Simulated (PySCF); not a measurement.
**doublet CHN+ at 3 levels**

Aim: a comparison of 3 runs (UPBE/aug-cc-pVTZ, USVWN5/aug-cc-pVTZ, UCCSD(T)/aug-cc-pVTZ) of doublet CHN+. Input form: a Python script.

The results are computed with PySCF 2.14.0.

3 further runs of the same task are left out: 3 set aside as unsound or not needed.

**Experimental background.**

For gaseous hydrogen isocyanide in its ground vibrational state, the rotational constant B of HN¹³C is 43545.6000 ± 0.0047 MHz (one standard deviation), from a fit that combines the J = 1–0 frequency observed in the dark cloud LDN 1512 with laboratory data [1]. Hyperfine structure in the same astronomical transition gives ¹⁴N quadrupole couplings eQq of 272.5 ± 5.1 kHz for HN¹³C, with the other hyperfine parameters held fixed, and 288.2 ± 7.1 kHz for DNC [1]. An earlier laboratory value for HNC, quoted in the same paper, is 264.5 ± 4.6 kHz, which agrees with that for HN¹³C within the uncertainties [1]. Deuteration alters the zero-point averaging, which may explain part of the higher DNC value. The deuterium coupling in DNC is 265.9 ± 8.3 kHz [1].

A weak emission band near 3650 cm⁻¹, recovered by spectral reconstruction after photolysis of methyl cyanoformate at 193 nm, is tentatively assigned to the N–H stretch [2]. Anharmonicity places this fundamental roughly 170 cm⁻¹ below the harmonic wavenumber. The N–C stretch lies at 2027.6 cm⁻¹ in solid argon at 5 K, with a matrix-site variant at 2023.5 cm⁻¹ that weakens on annealing [4]. Circumstellar HNC around V4334 Sgr absorbs at 21.61 µm [3], a position that matches the bending fundamental, near 460 cm⁻¹.

Sources

[1] "Hyperfine structure in the J = 1-0 transitions of DCO+, DNC, and HN13C: astronomical observations and quantum-chemical calculations" (2009, arXiv:0909.0390)
[2] "Predissociation of methyl cyanoformate: The HCN and HNC channels" (2016, arXiv:1606.06230)
[3] "The infrared view of dust and molecules around V4334 Sgr (Sakurai's Object): a 20-year retrospective" (2020, arXiv:2002.00907)
[4] "Cyanides, Isocyanides, and Hydrides of Zn, Cd and Hg from Metal Atom and HCN Reactions: Matrix Infrared Spectra and Electronic Structure Calculations" (2021, doi:10.1002/cphc.202100011)

This is context; the session makes no direct comparison.

**1. The molecule**

The species is CHN+ (3 atoms), meant as a doublet with charge +1. As SMILES of the parent species, `[C-]#[NH+]`. Geometry: relaxed at PBE0-D4/def2-TZVP. That shape belongs to the parent species and isn't relaxed for this state.

Bond lengths: C1–N2 1.163 Å, N2–H3 0.997 Å. Angles: C1–N2–H3 180.0°.

**2. The energy at UPBE/aug-cc-pVTZ (run 1)**

Contents of calc.py:

```python
from pyscf import gto, dft

mol = gto.M(
    atom='''
C     -1.178188     1.669611    -0.456444
N      0.059356    -0.083280     0.023055
H      1.118831    -1.586331     0.433390
''',
    charge=1,
    verbose=3,
    max_memory=1860,
    unit='bohr',
    spin=1,
    basis='aug-cc-pvtz',
)

mf = dft.UKS(mol)
mf.xc = 'pbe'
mf.conv_tol = 1e-10
mf.grids.level = 5
mf.kernel()
if not mf.converged:
    mf = mf.newton().run(mf.mo_coeff, mf.mo_occ)

energy = mf.e_tot
print('Final energy', energy)
```

On the command line:

```console
$ OMP_NUM_THREADS=1 python calc.py
```

The program printed:

```text
WARN: HOMO -0.329668805351574 >= LUMO -0.329668805351581

WARN: HOMO -0.696006193071128 >= LUMO -0.696005994747515

converged SCF energy = -92.8802771919476  <S^2> = 0.77681724  2S+1 = 2.0266398
Final energy -92.88027719194761
```

It took 17 s on 1 thread of Arm Neoverse V1, shared host; peak memory 0.59 GiB.

**3. The energy at USVWN5/aug-cc-pVTZ (run 2)**

Contents of job.py:

```python
from pyscf import gto, dft

molecule = gto.Mole()
molecule.atom = [
    ('C', (-0.623470, 0.883520, -0.241540)),
    ('N', (0.031410, -0.044070, 0.012200)),
    ('H', (0.592060, -0.839450, 0.229340)),
]
molecule.basis = 'aug-cc-pvtz'
molecule.spin = 1
molecule.verbose = 3
molecule.max_memory = 1860
molecule.charge = 1
molecule.build()

myscf = dft.UKS(molecule)
myscf.xc = 'svwn'
myscf.conv_tol = 1e-10
myscf.grids.level = 5
myscf.kernel()
if not myscf.converged:
    myscf = myscf.newton().run(myscf.mo_coeff, myscf.mo_occ)

etot = myscf.e_tot
print('Final energy', etot)
```

On the command line:

```console
$ OMP_NUM_THREADS=1 python job.py
```

The program printed:

```text
WARN: HOMO -0.70230804151676 >= LUMO -0.702308009749395

converged SCF energy = -92.1815146636427  <S^2> = 0.77250446  2S+1 = 2.0223793
Final energy -92.18151466364274
```

Run time: 13 s. Hardware: 1 thread of Arm Neoverse V1, shared host; peak memory 0.4 GiB.

**4. The energy at UCCSD(T)/aug-cc-pVTZ (run 3)**

Contents of geometry.xyz:

```xyz
3

C     -0.623470     0.883520    -0.241540
N      0.031410    -0.044070     0.012200
H      0.592060    -0.839450     0.229340
```

Contents of input.py:

```python
from pyscf import gto, cc

molecule = gto.M(
    atom='geometry.xyz',
    max_memory=1860,
    charge=1,
    spin=1,
    basis='aug-cc-pvtz',
    verbose=4,
)

mf = molecule.UHF()
mf.conv_tol = 1e-10
mf.kernel()
if not mf.converged:
    mf = mf.newton().run(mf.mo_coeff, mf.mo_occ)

mycc = cc.CCSD(mf, frozen=2)
mycc.kernel()
e_t = mycc.ccsd_t()
energy = mycc.e_tot + e_t
print(f'total energy: {energy:.8f} hartree')
```

On the command line:

```console
$ OMP_NUM_THREADS=1 python input.py
```

The program printed:

```text
PySCF version 2.14.0

[INPUT] num. atoms = 3
[INPUT] num. electrons = 13
[INPUT] charge = 1
[INPUT] spin (= nelec alpha-beta = 2S) = 1
[INPUT] symmetry False subgroup None
[INPUT] Mole.unit = angstrom
[INPUT] Symbol           X                Y                Z      unit          X                Y                Z       unit  Magmom
[INPUT]  1 C     -0.623470000000   0.883520000000  -0.241540000000 AA   -1.178187546883   1.669610825576  -0.456444448127 Bohr   0.0
[INPUT]  2 N      0.031410000000  -0.044070000000   0.012200000000 AA    0.059356297573  -0.083280230310   0.023054658720 Bohr   0.0
[INPUT]  3 H      0.592060000000  -0.839450000000   0.229340000000 AA    1.118831249310  -1.586330595266   0.433389789408 Bohr   0.0

[... 88 lines left out ...]
converged SCF energy = -92.4975325742668  <S^2> = 1.1389527  2S+1 = 2.3570767
[... 12 lines left out ...]
Init t2, MP2 energy = -0.271189452407312
[... 16 lines left out ...]
UCCSD converged
[... 2 lines left out ...]
total energy: -92.81578533 hartree
```

Wall time 2.7 min (1 thread of Arm Neoverse V1, shared host); peak memory 1.6 GiB.

**5. All runs side by side**

| run | level | integration grid | frozen core orbitals | energy (Eh) | HOMO energy (eV) | LUMO energy (eV) | ⟨S²⟩ | wall time |
| --- | --- | --- | --- | --- | --- | --- | --- | --- |
| 1 | UPBE/aug-cc-pVTZ | 5 | – | -92.880277 | -18.57 | -16.08 | 0.777 | 17 s |
| 2 | USVWN5/aug-cc-pVTZ | 5 | – | -92.181515 | -18.71 | -16.56 | 0.773 | 13 s |
| 3 | UCCSD(T)/aug-cc-pVTZ | – | 2 | -92.815785 | -23.45 | -8.41 | 1.139 | 2.7 min |

**6. Summary of results**

```
                                                         quantity         value
                                              run 3: total energy  -92.81579 Eh
run 3: HOMO energy (Hartree–Fock orbitals) (highest over α and β)     -23.45 eV
 run 3: LUMO energy (Hartree–Fock orbitals) (lowest over α and β)      -8.41 eV
               run 3: correlation energy (2 core orbitals frozen)    -318.3 mEh
                                            run 3: (T) correction    -15.38 mEh
                         run 3: ⟨S²⟩ of the reference determinant         1.139
                                             run 3: T1 diagnostic         0.064
```

**Reading.** Totals of different functionals can't be ranked against each other. Spin contamination of the reference: run 3 ⟨S²⟩ = 1.14. All runs together took 3.2 min, the longest 2.7 min.
